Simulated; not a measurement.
# LiS+ (singlet): one geometry, many settings

Aim: run LiS+ (singlet) at one geometry under a spread of methods and options, and see what each costs and gives.

The runs use an electronic-structure code, Gaussian basis; the settings change from run to run.

12 further runs of the same task are left out: 4 for a known fault of the program, 4 that didn't finish, 4 set aside as unsound or not needed.

### 1 What is computed

The geometry is a PBE0/def2-TZVP stationary point (not a proven minimum).

2 atoms, charge 1, spin multiplicity 1.

Atoms are counted from 1 here; the program's logs count them from 0.

Bond lengths: S1–Li2 2.443 Å.

### 2 BCCD(T) on RHF/cc-pVDZ

in.yaml reads:

```yaml
crystal:
  periodic: [false, false, false]
  atoms:
    - {symbol: S, position_ang: [0.000000, 0.000000, 0.000000]}
    - {symbol: Li, position_ang: [0.000000, 0.000000, 2.442700]}
basis:
  gaussian: {orbitals: cc-pVDZ}
total_charge: 1
magnetization: {spin_polarized: false}
correlation: {method: bccd_t, electrons: valence}
scf: {lower_state_search: off}
```

On the command line:

```sh
$ dft run in.yaml --threads 1 --pin off --events-out ev --progress --plain --max-ram 2393MiB
```

Standard output, cut to the lines that bear on the results:

```text
Functional definition: HF
  name "HF"
  cite "Fock, Z. Phys. 61, 126 (1930) doi:10.1007/BF01340294"
  parent pbe
[...]
322 factors; integrals over basis functions are off by at most 3.3e-4 eV
[...]
mean field -11011.79186664 eV, -404.6758870385 hartree, gradient 2.2e-6 eV, S^2 0.000000; 0 other end points of the search recorded, 0 dependent functions left out
5 core orbitals not correlated: weight in the atoms' cores, before any rotation towards them, 1.000 or more for the frozen orbitals, at most 0.000 for the correlated occupied ones
reference -11011.79186664 eV, -404.6758870385 hartree; 4, 4 occupied and 23, 23 virtual orbitals, 322 factors
second order -2.68946596 eV of doubles, -0.00000000 eV of singles
cycle   1  -3.17708738 eV  change   -4.9e-1 eV  update   6.0e-2
[...]
cycle  15  -3.52867126 eV  change    2.0e-6 eV  update   1.0e-6
perturbative correction -0.13526401 eV, -0.0049708608 hartree
Total energy: -11015.45580191 eV, -404.8105341761 hartree
Checks for a lower state left out: stability, starts, cluster_reference, orbital_swaps, neighbouring_geometries, increment
```

Run time: 1.1 s. Hardware: 1 thread of AMD EPYC, shared host.

From the report: correlation -3.6639 eV; largest double amplitude 0.31.

### 3 CASCI(4,6)/cc-pVDZ

in.yaml, as its differences from that of step 2:

```diff
@@ -8,4 +8,3 @@
 total_charge: 1
-magnetization: {spin_polarized: false}
-correlation: {method: bccd_t, electrons: valence}
-scf: {lower_state_search: off}
+hamiltonian: {pseudopotentials: {relativity: none}}
+correlation: {active_space: {window: {electrons: 4, orbitals: 6}, fixed_orbitals: true}}
```

The command is unchanged.

Standard output:

```text
Functional definition: HF
  name "HF"
  cite "Fock, Z. Phys. 61, 126 (1930) doi:10.1007/BF01340294"
  parent pbe
  exchange = exact_x
  correlation = 0
322 factors; integrals over basis functions are off by at most 3.3e-4 eV
mean field evaluation 1: about -11011.3862 eV, gradient 1.1e1 eV
mean field evaluation 2: about -11011.3910 eV, gradient 1.1e1 eV
mean field evaluation 4: about -11011.7922 eV, gradient 2.9e-1 eV
mean field evaluation 8: about -11011.7919 eV, gradient 3.0e-3 eV
mean field evaluation 16: about -11011.7918 eV, gradient 1.2e-1 eV
mean field evaluation 32: about -11011.7915 eV, gradient 2.7e-1 eV
mean field -11011.79186664 eV, -404.6758870385 hartree, gradient 2.2e-6 eV, S^2 0.000000; 4 other end points of the search recorded, 0 dependent functions left out
reference -11011.79186664 eV, -404.6758870385 hartree; 9, 9 occupied and 23, 23 virtual orbitals, 322 factors
state -11012.29905178 eV, -404.6945257484 hartree
Total energy: -11012.29905178 eV, -404.6945257484 hartree
```

Wall time 0.58 s (1 thread of AMD EPYC, shared host).

From the report: 57 determinants; active occupations 1.99, 1.42, 0.60, 0.00, 0.00, 0.00.

### 4 MRCISD+Q(8,4)/cc-pVDZ

in.yaml reads:

```yaml
crystal:
  periodic: [false, false, false]
  atoms:
    - {symbol: S, position_ang: [0.000000, 0.000000, 0.000000]}
    - {symbol: Li, position_ang: [0.000000, 0.000000, 2.442700]}
basis:
  gaussian: {orbitals: cc-pVDZ}
total_charge: 1
correlation: {method: fic_mrcisd_q, electrons: valence, active_space: {window: {electrons: 8, orbitals: 4}}}
```

The command is unchanged.

Standard output, cut to the lines that bear on the results:

```text
Functional definition: HF
  name "HF"
  cite "Fock, Z. Phys. 61, 126 (1930) doi:10.1007/BF01340294"
  parent pbe
[...]
322 factors; integrals over basis functions are off by at most 3.3e-4 eV
[...]
mean field -11011.79186664 eV, -404.6758870385 hartree, gradient 2.2e-6 eV, S^2 0.000000; 4 other end points of the search recorded, 0 dependent functions left out; unrestricted orbitals would lower it
reference -11011.79186664 eV, -404.6758870385 hartree; 9, 9 occupied and 23, 23 virtual orbitals, 322 factors
state -11011.79186664 eV, -404.6758870385 hartree
contracted CI cycle   1: correlation 0.00000000 eV, 0.0000000000 hartree, residual 1.30e1 eV
contracted CI cycle   2: correlation -3.08930796 eV, -0.1135299735 hartree, residual 2.18e0 eV
contracted CI cycle   3: correlation -3.24204454 eV, -0.1191429393 hartree, residual 8.85e-1 eV
contracted CI cycle   4: correlation -3.28365872 eV, -0.1206722322 hartree, residual 7.19e-1 eV
contracted CI cycle   5: correlation -3.31961541 eV, -0.1219936162 hartree, residual 5.75e-1 eV
contracted CI cycle   6: correlation -3.33093094 eV, -0.1224094541 hartree, residual 2.10e-1 eV
contracted CI cycle   7: correlation -3.33248262 eV, -0.1224664776 hartree, residual 1.20e-1 eV
contracted CI cycle   8: correlation -3.33393232 eV, -0.1225197528 hartree, residual 1.43e-1 eV
contracted CI cycle   9: correlation -3.33471352 eV, -0.1225484615 hartree, residual 6.53e-2 eV
contracted CI cycle  10: correlation -3.33483508 eV, -0.1225529287 hartree, residual 2.63e-2 eV
contracted CI cycle  11: correlation -3.33485573 eV, -0.1225536876 hartree, residual 8.58e-3 eV
contracted CI cycle  12: correlation -3.33485769 eV, -0.1225537598 hartree, residual 2.31e-3 eV
contracted CI cycle  13: correlation -3.33485783 eV, -0.1225537649 hartree, residual 6.78e-4 eV
state -11011.79186664 eV, -404.6758870385 hartree; corrected -11015.54651697 eV, -404.8138678930 hartree
Total energy: -11015.54651697 eV, -404.8138678930 hartree
```

Run time: 1.3 s. Hardware: 1 thread of AMD EPYC, shared host.

From the report: 1 determinant; active occupations 2.00, 2.00, 2.00, 2.00.

### 5 HF/cc-pVDZ

in.yaml, as its differences from that of step 4:

```diff
@@ -8,2 +8,5 @@
 total_charge: 1
-correlation: {method: fic_mrcisd_q, electrons: valence, active_space: {window: {electrons: 8, orbitals: 4}}}
+magnetization: {spin_polarized: false}
+hamiltonian: {xc: hf}
+scf: {lower_state_search: light}
+output: {orbitals: {seedname: orbitals}}
```

Same command.

Standard output:

```text
Functional definition: HF
  name "HF"
  cite "Fock, Z. Phys. 61, 126 (1930) doi:10.1007/BF01340294"
  parent pbe
  exchange = exact_x
  correlation = 0
322 factors; integrals over basis functions are off by at most 3.3e-4 eV
mean field evaluation 1: about -11011.3862 eV, gradient 1.1e1 eV
mean field evaluation 2: about -11011.3910 eV, gradient 1.1e1 eV
mean field evaluation 4: about -11011.7922 eV, gradient 2.9e-1 eV
mean field evaluation 8: about -11011.7919 eV, gradient 3.0e-3 eV
mean field evaluation 16: about -11011.5608 eV, gradient 1.2e0 eV
mean field -11011.79186664 eV, -404.6758870385 hartree, gradient 6.9e-5 eV, S^2 0.000000; 0 other end points of the search recorded, 0 dependent functions left out
reference -11011.79186664 eV, -404.6758870385 hartree; 9, 9 occupied and 23, 23 virtual orbitals, 322 factors
Total energy: -11011.79186664 eV, -404.6758870385 hartree
```

Wall time 0.43 s (1 thread of AMD EPYC, shared host).

### 6 BCCD on RHF/6-31G*

in.yaml reads:

```yaml
crystal:
  periodic: [false, false, false]
  atoms:
    - {symbol: S, position_ang: [0.000000, 0.000000, 0.000000]}
    - {symbol: Li, position_ang: [0.000000, 0.000000, 2.442700]}
basis:
  gaussian: {orbitals: "6-31G*"}
total_charge: 1
magnetization: {spin_polarized: false}
correlation: {method: bccd, electrons: outside_noble_gas}
scf: {lower_state_search: light}
```

Launched as before.

Standard output, cut to the lines that bear on the results:

```text
Functional definition: HF
  name "HF"
  cite "Fock, Z. Phys. 61, 126 (1930) doi:10.1007/BF01340294"
  parent pbe
[...]
307 factors; integrals over basis functions are off by at most 5.9e-4 eV
[...]
mean field -11011.19101595 eV, -404.6538061828 hartree, gradient 2.0e-6 eV, S^2 0.000000; 5 other end points of the search recorded, 0 dependent functions left out; unrestricted orbitals would lower it
determinant -11011.19101595 eV, -404.6538061828 hartree, with singles and doubles -11014.53578304 eV, -404.7767241062 hartree
determinant -11009.75920645 eV, -404.6011881542 hartree, with singles and doubles -11013.45647105 eV, -404.7370601223 hartree
unrestricted determinant -11012.90702882 eV, -404.7168684926 hartree, S^2 1.0157
6 core orbitals not correlated: weight in the atoms' cores, before any rotation towards them, 1.000 or more for the frozen orbitals, at most 0.000 for the correlated occupied ones
reference -11011.19101595 eV, -404.6538061828 hartree; 3, 3 occupied and 25, 25 virtual orbitals, 307 factors
second order -2.54185656 eV of doubles, -0.00000000 eV of singles
cycle   1  -3.33974274 eV  change   -1.9e-2 eV  update   1.3e-2
[...]
cycle  13  -3.35868055 eV  change   -1.3e-6 eV  update   2.7e-6
WARN: the results are in doubt because among natural orbitals full CI differs from the method by -0.118 eV
Total energy: -11014.54969650 eV, -404.7772354163 hartree
In doubt: among natural orbitals full CI differs from the method by -0.118 eV
```

Run time: 1.4 s. Hardware: 1 thread of AMD EPYC, shared host.

From the report: correlation -3.3587 eV; largest double amplitude 0.32. Mind the lines of doubt at the end of the log.

### 7 CASCI(8,7)/STO-3G

in.yaml reads:

```yaml
crystal:
  periodic: [false, false, false]
  atoms:
    - {symbol: S, position_ang: [0.000000, 0.000000, 0.000000]}
    - {symbol: Li, position_ang: [0.000000, 0.000000, 2.442700]}
basis:
  gaussian: {orbitals: STO-3G}
total_charge: 1
correlation: {active_space: {window: {electrons: 8, orbitals: 7}, fixed_orbitals: true}}
```

Launched as before.

Standard output:

```text
Functional definition: HF
  name "HF"
  cite "Fock, Z. Phys. 61, 126 (1930) doi:10.1007/BF01340294"
  parent pbe
  exchange = exact_x
  correlation = 0
151 factors; integrals over basis functions are off by at most 4.3e-4 eV
mean field evaluation 1: about -10891.7078 eV, gradient 6.9e0 eV
mean field evaluation 2: about -10891.7193 eV, gradient 7.0e0 eV
mean field evaluation 4: about -10892.0762 eV, gradient 1.8e-1 eV
mean field evaluation 8: about -10892.0757 eV, gradient 3.0e-6 eV
mean field evaluation 16: about -10892.0757 eV, gradient 2.4e-6 eV
mean field -10892.07569255 eV, -400.2763987871 hartree, gradient 6.2e-6 eV, S^2 0.000000; 2 other end points of the search recorded, 0 dependent functions left out
reference -10892.07569255 eV, -400.2763987871 hartree; 9, 9 occupied and 5, 5 virtual orbitals, 151 factors
state -10892.47940819 eV, -400.2912350633 hartree
Total energy: -10892.47940819 eV, -400.2912350633 hartree
```

It took 0.31 s on 1 thread of AMD EPYC, shared host.

From the report: 321 determinants; active occupations 2.00, 1.99, 1.98, 1.90, 0.12, 0.00, 0.00.

### 8 NEVPT4(SD)(2,3)/cc-pVDZ

in.yaml reads:

```yaml
crystal:
  periodic: [false, false, false]
  atoms:
    - {symbol: S, position_ang: [0.000000, 0.000000, 0.000000]}
    - {symbol: Li, position_ang: [0.000000, 0.000000, 2.442700]}
basis:
  gaussian: {orbitals: cc-pVDZ}
total_charge: 1
correlation: {method: fic_nevpt4_sd, electrons: outside_noble_gas, active_space: {window: {electrons: 2, orbitals: 3}}}
scf: {lower_state_search: light}
```

The command is unchanged.

Standard output:

```text
Functional definition: HF
  name "HF"
  cite "Fock, Z. Phys. 61, 126 (1930) doi:10.1007/BF01340294"
  parent pbe
  exchange = exact_x
  correlation = 0
322 factors; integrals over basis functions are off by at most 3.3e-4 eV
mean field evaluation 1: about -11011.3862 eV, gradient 1.1e1 eV
mean field evaluation 2: about -11011.3910 eV, gradient 1.1e1 eV
mean field evaluation 4: about -11011.7922 eV, gradient 2.9e-1 eV
mean field evaluation 8: about -11011.7919 eV, gradient 3.0e-3 eV
mean field evaluation 16: about -11011.7918 eV, gradient 1.2e-1 eV
mean field evaluation 32: about -11011.7915 eV, gradient 2.7e-1 eV
mean field -11011.79186664 eV, -404.6758870385 hartree, gradient 2.2e-6 eV, S^2 0.000000; 4 other end points of the search recorded, 0 dependent functions left out; unrestricted orbitals would lower it
reference -11011.79186664 eV, -404.6758870385 hartree; 9, 9 occupied and 23, 23 virtual orbitals, 322 factors
state -11012.56499024 eV, -404.7042988066 hartree
state -11012.56499024 eV, -404.7042988066 hartree; corrected -11015.62633460 eV, -404.8168011368 hartree
Total energy: -11015.62633460 eV, -404.8168011368 hartree
```

Wall time 1.5 s (1 thread of AMD EPYC, shared host).

From the report: 3 determinants; active occupations 1.12, 0.88, 0.00.

### 9 BCCD(T) on UHF/cc-pVDZ

in.yaml reads:

```yaml
crystal:
  periodic: [false, false, false]
  atoms:
    - {symbol: S, position_ang: [0.000000, 0.000000, 0.000000]}
    - {symbol: Li, position_ang: [0.000000, 0.000000, 2.442700]}
basis:
  gaussian: {orbitals: cc-pVDZ}
total_charge: 1
magnetization: {spin_polarized: true, initial_magnetization: 0}
correlation: {method: bccd_t, electrons: valence}
scf: {omitted_lower_state_checks: [cluster_reference]}
```

Launched as before.

Standard output, cut to the lines that bear on the results:

```text
Functional definition: HF
  name "HF"
  cite "Fock, Z. Phys. 61, 126 (1930) doi:10.1007/BF01340294"
  parent pbe
[...]
322 factors; integrals over basis functions are off by at most 3.3e-4 eV
[...]
mean field -11013.53427373 eV, -404.7399193178 hartree, gradient 1.5e-6 eV, S^2 1.019800; 18 other end points of the search recorded, 0 dependent functions left out
5 core orbitals not correlated: weight in the atoms' cores, before any rotation towards them, 1.000 or more for the frozen orbitals, at most 0.000 for the correlated occupied ones
reference -11013.53427373 eV, -404.7399193178 hartree; 4, 4 occupied and 23, 23 virtual orbitals, 322 factors
second order -2.20858396 eV of doubles, -0.00000000 eV of singles
cycle   1  -2.63376070 eV  change   -4.3e-1 eV  update   4.8e-2
[...]
cycle  12  -2.92918188 eV  change    4.3e-6 eV  update   3.8e-6
perturbative correction -0.16574177 eV, -0.0060908976 hartree
WARN: the results are in doubt because among natural orbitals full CI differs from the method by +0.845 eV
Total energy: -11016.62919737 eV, -404.8536556641 hartree
In doubt: among natural orbitals full CI differs from the method by +0.845 eV
Checks for a lower state left out: cluster_reference
```

It took 4.1 s on 1 thread of AMD EPYC, shared host.

From the report: ⟨S²⟩ of the determinant 1.020 (pure singlet: 0.00); correlation -3.0949 eV; largest double amplitude 0.27. The determinant is far from a pure spin state, so its energy mixes those of several spin states (harmless only where they are near-degenerate, as at dissociation). The program marks this result as in doubt; its last lines say why.

### 10 CCSDT on RHF/cc-pVDZ

in.yaml reads:

```yaml
crystal:
  periodic: [false, false, false]
  atoms:
    - {symbol: S, position_ang: [0.000000, 0.000000, 0.000000]}
    - {symbol: Li, position_ang: [0.000000, 0.000000, 2.442700]}
basis:
  gaussian: {orbitals: cc-pVDZ}
total_charge: 1
magnetization: {spin_polarized: false}
hamiltonian: {pseudopotentials: {relativity: scalar}}
correlation: {method: ccsdt, electrons: all, diis_vectors: 4}
```

The command is unchanged.

Standard output, cut to the lines that bear on the results:

```text
Functional definition: HF
  name "HF"
  cite "Fock, Z. Phys. 61, 126 (1930) doi:10.1007/BF01340294"
  parent pbe
[...]
574 factors; integrals over basis functions are off by at most 2.1e-7 eV
[...]
mean field -11037.95528288 eV, -405.6373748509 hartree, gradient 2.3e-6 eV, S^2 0.000000; 5 other end points of the search recorded, 0 dependent functions left out; unrestricted orbitals would lower it
determinant -11037.95528288 eV, -405.6373748509 hartree, with singles and doubles -11041.62213501 eV, -405.7721291813 hartree
determinant -11036.52147842 eV, -405.5846835089 hartree, with singles and doubles -11040.56237332 eV, -405.7331836574 hartree
unrestricted determinant -11039.69880660 eV, -405.7014481659 hartree, S^2 1.0197
reference -11037.95528288 eV, -405.6373748509 hartree; 9, 9 occupied and 23, 23 virtual orbitals, 574 factors
second order -2.86297573 eV of doubles, -0.00000000 eV of singles
cycle   1  -3.32663536 eV  change   -4.6e-1 eV  update   6.3e-2
[...]
cycle  30  -4.01110463 eV  change   -2.5e-7 eV  update   1.2e-6
WARN: these amplitudes may be one of several solutions (largest doubles amplitude 0.96, level shift 0.00 eV)
Total energy: -11041.96638751 eV, -405.7847802272 hartree
Relativity: scalar
```

Run time: 20 s. Hardware: 1 thread of AMD EPYC, shared host.

From the report: correlation -4.0111 eV; T1 0.005; largest double amplitude 0.96. The report flags that the cluster equations may have other roots.

### 11 All runs side by side

Where basis and cores are those of an earlier FCI/cc-pVDZ run (-11015.6419 eV), and the state is the same kind, the miss against it is given. † marks a result that the program doubts.

| level | correlated | functions | energy (eV) | from FCI (meV) | time |
| --- | --- | --- | --- | --- | --- |
| BCCD(T) on RHF/cc-pVDZ | valence | 32 | -11015.4558 |  | 1.1 s |
| CASCI(4,6)/cc-pVDZ |  | 32 | -11012.2991 |  | 0.58 s |
| MRCISD+Q(8,4)/cc-pVDZ | valence | 32 | -11015.5465 |  | 1.3 s |
| HF/cc-pVDZ |  | 32 | -11011.7919 | 3850.0 | 0.43 s |
| BCCD on RHF/6-31G* † | outside noble gas | 34 | -11014.5497 |  | 1.4 s |
| CASCI(8,7)/STO-3G |  | 14 | -10892.4794 |  | 0.31 s |
| NEVPT4(SD)(2,3)/cc-pVDZ | outside noble gas | 32 | -11015.6263 | 15.5 | 1.5 s |
| BCCD(T) on UHF/cc-pVDZ † | valence | 32 | -11016.6292 |  | 4.1 s |
| CCSDT on RHF/cc-pVDZ (relativity set) † | all | 32 | -11041.9664 |  | 20 s |

### 12 Results

| quantity | value |
| --- | --- |
| runs | 9 |
| quickest | CASCI(8,7)/STO-3G, 0.31 s |
| slowest | CCSDT on RHF/cc-pVDZ (relativity set) †, 20 s |

What this shows: Total energies in different bases, with other cores or another treatment of relativity can't be set against each other. CCSDT on RHF/cc-pVDZ (relativity set) † took 65 times as long as CASCI(8,7)/STO-3G; the jobs differ in more than the method. Hartree-Fock, CASSCF and CASCI lack dynamic correlation by design.
